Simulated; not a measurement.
# SiH2 (singlet): correlated methods under varied settings at scale of all distances = 1.730

Aim: run SiH2 (singlet) at one geometry under a spread of methods and options, and see what each costs and gives.

Computed with an electronic-structure code, Gaussian basis. Level: the settings change from run to run.

16 further runs of the same task are left out: 2 for a mislabelled method, 10 that didn't finish, 4 set aside as unsound or not needed.

## 1. What is computed

The geometry derives from a PBE0/def2-TZVP stationary point (not a proven minimum). All distances are scaled together.

3 atoms, charge 0, spin multiplicity 1.

Atoms are counted from 1 here; the program's logs count them from 0.

No contacts short enough for the rule that draws bonds.

## 2. BCCD(T) on RHF/6-31G

The input, in.yaml:

```yaml
crystal:
  periodic: [false, false, false]
  atoms:
    - {symbol: Si, position_ang: [0.000000, -0.123655, 0.000000]}
    - {symbol: H, position_ang: [0.000000, 1.722781, -1.885721]}
    - {symbol: H, position_ang: [0.000000, 1.722781, 1.885721]}
basis:
  gaussian: {orbitals: 6-31G}
magnetization: {spin_polarized: false}
correlation: {method: bccd_t, electrons: all}
```

Launch:

```bash
> dft run in.yaml --threads 1 --pin off --events-out ev --progress --plain --max-ram 2393MiB
```

Standard output:

```text
Functional definition: HF
  name "HF"
  cite "Fock, Z. Phys. 61, 126 (1930) doi:10.1007/BF01340294"
  parent pbe
  exchange = exact_x
  correlation = 0
204 factors; integrals over basis functions are off by at most 1.4e-4 eV
mean field evaluation 1: about -7882.9789 eV, gradient 1.4e1 eV
mean field evaluation 2: about -7882.9786 eV, gradient 1.4e1 eV
mean field evaluation 4: about -7884.9062 eV, gradient 7.3e-1 eV
mean field evaluation 8: about -7884.9117 eV, gradient 7.6e-4 eV
mean field evaluation 16: about -7868.0891 eV, gradient 1.9e1 eV
mean field evaluation 32: about -7884.9117 eV, gradient 5.8e-7 eV
mean field evaluation 64: about -7867.2786 eV, gradient 5.5e-4 eV
mean field -7884.91172013 eV, -289.7651611296 hartree, gradient 2.6e-6 eV, S^2 0.000000; 4 other end points of the search recorded, 0 dependent functions left out; unrestricted orbitals would lower it
determinant -7884.91172013 eV, -289.7651611296 hartree, with singles and doubles -7888.68260606 eV, -289.9037386316 hartree
determinant -7879.01776959 eV, -289.5485624423 hartree, with singles and doubles -7884.73590690 eV, -289.7587001125 hartree
mean field evaluation 96: about -7884.9062 eV, gradient 5.1e-1 eV
mean field evaluation 128: about -7884.4907 eV, gradient 5.7e0 eV
mean field evaluation 160: about -7886.6904 eV, gradient 2.1e-4 eV
mean field evaluation 192: about -7886.8940 eV, gradient 1.1e0 eV
unrestricted determinant -7886.91610487 eV, -289.8388209102 hartree, S^2 1.5705
reference -7884.91172013 eV, -289.7651611296 hartree; 8, 8 occupied and 9, 9 virtual orbitals, 204 factors
second order -2.21922907 eV of doubles, -0.00000000 eV of singles
cycle   1  -3.77830072 eV  change   -7.4e-3 eV  update   4.6e-2
cycle   2  -3.76969532 eV  change    8.6e-3 eV  update   2.3e-2
cycle   3  -3.76737488 eV  change    2.3e-3 eV  update   3.7e-3
cycle   4  -3.76351902 eV  change    3.9e-3 eV  update   1.7e-3
cycle   5  -3.76414451 eV  change   -6.3e-4 eV  update   9.0e-4
cycle   6  -3.76617382 eV  change   -2.0e-3 eV  update   5.2e-4
cycle   7  -3.76702443 eV  change   -8.5e-4 eV  update   1.5e-4
cycle   8  -3.76712101 eV  change   -9.7e-5 eV  update   3.5e-5
cycle   9  -3.76713123 eV  change   -1.0e-5 eV  update   1.5e-5
perturbative correction -0.09422033 eV, -0.0034625334 hartree
Total energy: -7888.77307170 eV, -289.9070631825 hartree
```

It took 0.51 s on 1 thread of Arm Neoverse V1, shared host.

From the report: correlation -3.8614 eV; largest double amplitude 0.24.

## 3. CCSDT on RHF/def2-SVP

in.yaml, as its differences from that of step 2:

```diff
@@ -7,4 +7,4 @@
 basis:
-  gaussian: {orbitals: 6-31G}
+  gaussian: {orbitals: def2-SVP, fitting: {mean_field: def2-universal-jkfit}}
 magnetization: {spin_polarized: false}
-correlation: {method: bccd_t, electrons: all}
+correlation: {method: ccsdt, electrons: outside_noble_gas}
```

The command is unchanged.

Standard output:

```text
Functional definition: HF
  name "HF"
  cite "Fock, Z. Phys. 61, 126 (1930) doi:10.1007/BF01340294"
  parent pbe
  exchange = exact_x
  correlation = 0
164 factors; integrals over basis functions are off by at most 5.8e-1 eV
mean field evaluation 1: about -7880.8369 eV, gradient 1.5e1 eV
mean field evaluation 2: about -7882.5879 eV, gradient 8.9e0 eV
mean field evaluation 4: about -7883.0675 eV, gradient 2.5e-1 eV
mean field evaluation 8: about -7882.5883 eV, gradient 8.9e0 eV
mean field evaluation 16: about -7876.9550 eV, gradient 2.2e-5 eV
mean field evaluation 32: about -7862.0065 eV, gradient 1.8e1 eV
mean field -7883.06854513 eV, -289.6974256979 hartree, gradient 1.2e-6 eV, S^2 0.000000; 3 other end points of the search recorded, 0 dependent functions left out; unrestricted orbitals would lower it
determinant -7883.06854513 eV, -289.6974256979 hartree, with singles and doubles -7887.51638822 eV, -289.8608809164 hartree
determinant -7876.95496370 eV, -289.4727557242 hartree, with singles and doubles -7883.54294851 eV, -289.7148597003 hartree
mean field evaluation 64: about -7883.0685 eV, gradient 8.4e-4 eV
mean field evaluation 96: about -7883.0675 eV, gradient 1.7e-1 eV
mean field evaluation 128: about -7884.7362 eV, gradient 4.4e-1 eV
mean field evaluation 160: about -7880.5767 eV, gradient 5.0e-1 eV
unrestricted determinant -7884.94517313 eV, -289.7663905046 hartree, S^2 1.5704
5 core orbitals not correlated: weight in the atoms' cores, before any rotation towards them, 1.000 or more for the frozen orbitals, at most 0.000 for the correlated occupied ones
reference -7883.06854513 eV, -289.6974256979 hartree; 3, 3 occupied and 20, 20 virtual orbitals, 164 factors
second order -2.88071404 eV of doubles, -0.00000000 eV of singles
cycle   1  -3.59814531 eV  change   -7.2e-1 eV  update   1.5e-1
cycle   2  -4.31363352 eV  change   -7.2e-1 eV  update   9.1e-2
cycle   3  -4.71660261 eV  change   -4.0e-1 eV  update   5.6e-2
cycle   4  -4.67367555 eV  change    4.3e-2 eV  update   1.6e-2
cycle   5  -4.71604470 eV  change   -4.2e-2 eV  update   9.5e-3
cycle   6  -4.72622172 eV  change   -1.0e-2 eV  update   5.7e-3
cycle   7  -4.71625010 eV  change    1.0e-2 eV  update   3.3e-3
cycle   8  -4.72836063 eV  change   -1.2e-2 eV  update   1.6e-3
cycle   9  -4.73095987 eV  change   -2.6e-3 eV  update   5.8e-4
cycle  10  -4.72934411 eV  change    1.6e-3 eV  update   2.9e-4
cycle  11  -4.72967814 eV  change   -3.3e-4 eV  update   1.3e-4
cycle  12  -4.72970382 eV  change   -2.6e-5 eV  update   5.2e-5
cycle  13  -4.72971001 eV  change   -6.2e-6 eV  update   2.6e-5
cycle  14  -4.72971245 eV  change   -2.4e-6 eV  update   1.6e-5
cycle  15  -4.72971382 eV  change   -1.4e-6 eV  update   7.9e-6
cycle  16  -4.72972084 eV  change   -7.0e-6 eV  update   3.8e-6
cycle  17  -4.72972300 eV  change   -2.2e-6 eV  update   2.1e-6
cycle  18  -4.72972103 eV  change    2.0e-6 eV  update   6.9e-7
cycle  19  -4.72972099 eV  change    4.3e-8 eV  update   3.3e-7
Total energy: -7887.79826613 eV, -289.8712397384 hartree
```

Run time: 0.84 s. Hardware: 1 thread of Arm Neoverse V1, shared host.

From the report: correlation -4.7297 eV; T1 0.055; largest double amplitude 0.24.

## 4. CASCI(6,4)/cc-pVDZ

The input, in.yaml:

```yaml
crystal:
  periodic: [false, false, false]
  atoms:
    - {symbol: Si, position_ang: [0.000000, -0.123655, 0.000000]}
    - {symbol: H, position_ang: [0.000000, 1.722781, -1.885721]}
    - {symbol: H, position_ang: [0.000000, 1.722781, 1.885721]}
basis:
  gaussian: {orbitals: cc-pVDZ, fitting: {mean_field: def2-universal-jkfit}}
correlation: {active_space: {window: {electrons: 6, orbitals: 4}, fixed_orbitals: true}}
```

The command is unchanged.

Standard output:

```text
Functional definition: HF
  name "HF"
  cite "Fock, Z. Phys. 61, 126 (1930) doi:10.1007/BF01340294"
  parent pbe
  exchange = exact_x
  correlation = 0
164 factors; integrals over basis functions are off by at most 5.9e-1 eV
mean field evaluation 1: about -7883.6047 eV, gradient 1.5e1 eV
mean field evaluation 2: about -7885.2695 eV, gradient 8.6e0 eV
mean field evaluation 4: about -7885.7230 eV, gradient 2.3e-1 eV
mean field evaluation 8: about -7874.9660 eV, gradient 1.2e1 eV
mean field evaluation 16: about -7882.8954 eV, gradient 5.9e0 eV
mean field -7885.72405688 eV, -289.7950139544 hartree, gradient 1.3e-6 eV, S^2 0.000000; 3 other end points of the search recorded, 0 dependent functions left out
reference -7885.72405688 eV, -289.7950139544 hartree; 8, 8 occupied and 20, 20 virtual orbitals, 164 factors
state -7885.95085437 eV, -289.8033486088 hartree
Total energy: -7885.95085437 eV, -289.8033486088 hartree
```

Wall time 0.12 s (1 thread of Arm Neoverse V1, shared host).

From the report: 6 determinants; active occupations 2.00, 2.00, 1.97, 0.03.

## 5. MP2 on UHF/cc-pVDZ

The input, in.yaml:

```yaml
crystal:
  periodic: [false, false, false]
  atoms:
    - {symbol: Si, position_ang: [0.000000, -0.123655, 0.000000]}
    - {symbol: H, position_ang: [0.000000, 1.722781, -1.885721]}
    - {symbol: H, position_ang: [0.000000, 1.722781, 1.885721]}
basis:
  gaussian: {orbitals: cc-pVDZ}
magnetization: {spin_polarized: true, initial_magnetization: 0}
correlation: {method: mp2, electrons: outside_noble_gas}
output: {forces: true}
```

Same command.

Standard output:

```text
Functional definition: HF
  name "HF"
  cite "Fock, Z. Phys. 61, 126 (1930) doi:10.1007/BF01340294"
  parent pbe
  exchange = exact_x
  correlation = 0
273 factors; integrals over basis functions are off by at most 7.4e-4 eV
mean field evaluation 1: about -7883.6033 eV, gradient 1.1e1 eV
mean field evaluation 2: about -7883.6043 eV, gradient 1.1e1 eV
mean field evaluation 4: about -7885.7074 eV, gradient 8.5e-1 eV
mean field evaluation 8: about -7885.7223 eV, gradient 8.8e-4 eV
mean field evaluation 16: about -7885.7137 eV, gradient 3.7e-1 eV
mean field evaluation 32: about -7887.3395 eV, gradient 1.1e0 eV
mean field evaluation 64: about -7887.3574 eV, gradient 3.1e-2 eV
mean field evaluation 96: about -7887.3433 eV, gradient 8.4e-1 eV
mean field evaluation 128: about -7883.7251 eV, gradient 5.2e0 eV
mean field evaluation 160: about -7887.2945 eV, gradient 7.5e-2 eV
mean field -7887.57855893 eV, -289.8631656478 hartree, gradient 3.0e-6 eV, S^2 1.568949; 20 other end points of the search recorded, 0 dependent functions left out
5 core orbitals not correlated: weight in the atoms' cores, before any rotation towards them, 1.000 or more for the frozen orbitals, at most 0.000 for the correlated occupied ones
reference -7887.57855893 eV, -289.8631656478 hartree; 3, 3 occupied and 20, 20 virtual orbitals, 273 factors
second order -1.44568416 eV of doubles, -0.00000000 eV of singles
the calculation of the forces begins
Total energy: -7889.02424309 eV, -289.9162935609 hartree
Atom 0 at     0.000000    -0.123655     0.000000 Å, force    -0.000000     1.211861    -0.000000 eV/Å
Atom 1 at     0.000000     1.722781    -1.885721 Å, force    -0.000000    -0.605930     0.619443 eV/Å
Atom 2 at     0.000000     1.722781     1.885721 Å, force     0.000000    -0.605930    -0.619443 eV/Å
Dipole moment:     0.000000    -0.250140    -0.000000 e Å
```

Wall time 0.57 s (1 thread of Arm Neoverse V1, shared host).

From the report: ⟨S²⟩ of the determinant 1.569 (pure singlet: 0.00). The determinant is far from a pure spin state, so its energy mixes those of several spin states (harmless only where they are near-degenerate, as at dissociation).

## 6. CCSDT/STO-3G

The input, in.yaml:

```yaml
crystal:
  periodic: [false, false, false]
  atoms:
    - {symbol: Si, position_ang: [0.000000, -0.123655, 0.000000]}
    - {symbol: H, position_ang: [0.000000, 1.722781, -1.885721]}
    - {symbol: H, position_ang: [0.000000, 1.722781, 1.885721]}
basis:
  gaussian: {orbitals: STO-3G}
magnetization: {spin_polarized: false}
hamiltonian: {xc: {name: PBE}}
correlation: {method: ccsdt, electrons: valence}
```

The command is unchanged.

Standard output:

```text
Functional definition: PBE
  name "PBE"
  cite "Perdew, Burke & Ernzerhof, Phys. Rev. Lett. 77, 3865 (1996) doi:10.1103/PhysRevLett.77.3865"
  parent pbe
  parameter kappa = 0.804
  parameter beta = 0.06672455060314922
  exchange = pbe_x(kappa = kappa, mu = beta*pi^2/3)
  correlation = pbe_c(beta = beta)
159 factors; integrals over basis functions are off by at most 2.4e-8 eV
mean field evaluation 1: about -7790.6110 eV, gradient 3.1e1 eV
mean field evaluation 2: about -7790.6096 eV, gradient 3.1e1 eV
mean field evaluation 4: about -7788.2257 eV, gradient 3.2e1 eV
mean field evaluation 8: about -7803.2297 eV, gradient 1.1e-3 eV
mean field evaluation 16: about -7790.9557 eV, gradient 2.7e1 eV
mean field evaluation 32: about -7797.7242 eV, gradient 4.8e-7 eV
mean field evaluation 64: about -7772.6925 eV, gradient 3.0e1 eV
mean field -7803.21708026 eV, -286.7629384890 hartree, gradient 5.4e-7 eV, S^2 0.000000; 6 other end points of the search recorded, 0 dependent functions left out; unrestricted orbitals would lower it
mean field evaluation 96: about -7793.8211 eV, gradient 2.3e-1 eV
unrestricted determinant -7793.83326659 eV, -286.4180896973 hartree, S^2 1.7710
5 core orbitals not correlated: weight in the atoms' cores, before any rotation towards them, 1.000 or more for the frozen orbitals, at most 0.000 for the correlated occupied ones
reference -7788.82407972 eV, -286.2340054750 hartree; 3, 3 occupied and 3, 3 virtual orbitals, 159 factors
second order -3.75414467 eV of doubles, -0.22701451 eV of singles
cycle   1  -4.59480688 eV  change    -1.0e0 eV  update   2.3e-1
cycle   2  -5.58636326 eV  change   -9.9e-1 eV  update   1.2e-1
cycle   3  -6.12732720 eV  change   -5.4e-1 eV  update   7.2e-2
cycle   4  -6.03967404 eV  change    8.8e-2 eV  update   2.1e-2
cycle   5  -6.18106017 eV  change   -1.4e-1 eV  update   1.6e-2
cycle   6  -6.24477839 eV  change   -6.4e-2 eV  update   1.4e-2
cycle   7  -6.21705238 eV  change    2.8e-2 eV  update   2.5e-3
cycle   8  -6.21862579 eV  change   -1.6e-3 eV  update   1.2e-3
cycle   9  -6.22167872 eV  change   -3.1e-3 eV  update   8.4e-4
cycle  10  -6.21975920 eV  change    1.9e-3 eV  update   2.8e-4
cycle  11  -6.21962330 eV  change    1.4e-4 eV  update   7.8e-5
cycle  12  -6.21974238 eV  change   -1.2e-4 eV  update   2.9e-5
cycle  13  -6.21971114 eV  change    3.1e-5 eV  update   1.8e-5
cycle  14  -6.21969598 eV  change    1.5e-5 eV  update   6.2e-6
cycle  15  -6.21969251 eV  change    3.5e-6 eV  update   2.0e-6
cycle  16  -6.21969490 eV  change   -2.4e-6 eV  update   1.1e-6
cycle  17  -6.21969205 eV  change    2.9e-6 eV  update   6.8e-7
cycle  18  -6.21969076 eV  change    1.3e-6 eV  update   3.6e-7
cycle  19  -6.21969095 eV  change   -2.0e-7 eV  update   1.9e-7
cycle  20  -6.21969090 eV  change    4.8e-8 eV  update   1.2e-7
WARN: the results are in doubt because among natural orbitals full CI differs from the method by +0.132 eV
Total energy: -7795.04377062 eV, -286.4625748998 hartree
In doubt: among natural orbitals full CI differs from the method by +0.132 eV
```

It took 0.84 s on 1 thread of Arm Neoverse V1, shared host.

From the report: correlation -6.2197 eV; T1 0.031; largest double amplitude 0.37. The orbitals are Kohn-Sham ones, so correlation energy and T1 don't compare with those on Hartree-Fock orbitals. Mind the lines of doubt at the end of the log.

## 7. MP2 on RHF/cc-pVDZ

in.yaml, as its differences from that of step 6:

```diff
@@ -7,5 +7,5 @@
 basis:
-  gaussian: {orbitals: STO-3G}
+  gaussian: {orbitals: cc-pVDZ}
 magnetization: {spin_polarized: false}
-hamiltonian: {xc: {name: PBE}}
-correlation: {method: ccsdt, electrons: valence}
+correlation: {method: mp2, electrons: valence}
+scf: {lower_state_search: full}
```

Launched as before.

Standard output:

```text
Functional definition: HF
  name "HF"
  cite "Fock, Z. Phys. 61, 126 (1930) doi:10.1007/BF01340294"
  parent pbe
  exchange = exact_x
  correlation = 0
273 factors; integrals over basis functions are off by at most 7.4e-4 eV
mean field evaluation 1: about -7883.6033 eV, gradient 1.5e1 eV
mean field evaluation 2: about -7883.6043 eV, gradient 1.5e1 eV
mean field evaluation 4: about -7885.7074 eV, gradient 1.2e0 eV
mean field evaluation 8: about -7885.7223 eV, gradient 1.2e-3 eV
mean field evaluation 16: about -7879.6333 eV, gradient 3.9e-2 eV
mean field evaluation 32: about -7883.0144 eV, gradient 1.9e1 eV
mean field -7885.72234890 eV, -289.7949511877 hartree, gradient 2.2e-6 eV, S^2 0.000000; 3 other end points of the search recorded, 0 dependent functions left out; unrestricted orbitals would lower it
unrestricted determinant -7887.38025036 eV, -289.8558779423 hartree, S^2 1.5422
5 core orbitals not correlated: weight in the atoms' cores, before any rotation towards them, 1.000 or more for the frozen orbitals, at most 0.000 for the correlated occupied ones
reference -7885.72234890 eV, -289.7949511877 hartree; 3, 3 occupied and 20, 20 virtual orbitals, 273 factors
second order -2.95136816 eV of doubles, -0.00000000 eV of singles
Total energy: -7888.67371707 eV, -289.9034119672 hartree
```

Wall time 0.18 s (1 thread of Arm Neoverse V1, shared host).

## 8. CISD/6-31G

The input, in.yaml:

```yaml
crystal:
  periodic: [false, false, false]
  atoms:
    - {symbol: Si, position_ang: [0.000000, -0.123655, 0.000000]}
    - {symbol: H, position_ang: [0.000000, 1.722781, -1.885721]}
    - {symbol: H, position_ang: [0.000000, 1.722781, 1.885721]}
basis:
  gaussian: {orbitals: 6-31G}
correlation: {active_space: {ras: {orbitals: [8, 0, 9], electrons: 16, max_holes: 2, max_particles: 2}, fixed_orbitals: true}}
```

Launched as before.

Standard output:

```text
Functional definition: HF
  name "HF"
  cite "Fock, Z. Phys. 61, 126 (1930) doi:10.1007/BF01340294"
  parent pbe
  exchange = exact_x
  correlation = 0
204 factors; integrals over basis functions are off by at most 1.4e-4 eV
mean field evaluation 1: about -7882.9789 eV, gradient 1.4e1 eV
mean field evaluation 2: about -7882.9786 eV, gradient 1.4e1 eV
mean field evaluation 4: about -7884.9062 eV, gradient 7.3e-1 eV
mean field evaluation 8: about -7884.9117 eV, gradient 7.6e-4 eV
mean field evaluation 16: about -7879.0178 eV, gradient 4.0e-2 eV
mean field evaluation 32: about -7884.2616 eV, gradient 4.3e0 eV
mean field -7884.91172013 eV, -289.7651611296 hartree, gradient 2.6e-6 eV, S^2 0.000000; 4 other end points of the search recorded, 0 dependent functions left out
reference -7884.91172013 eV, -289.7651611296 hartree; 8, 8 occupied and 9, 9 virtual orbitals, 204 factors
state -7888.21167051 eV, -289.8864320694 hartree
Total energy: -7888.21167051 eV, -289.8864320694 hartree
```

Run time: 0.63 s. Hardware: 1 thread of Arm Neoverse V1, shared host.

From the report: 2,179 determinants.

(Part 1 of 2 ends here.)
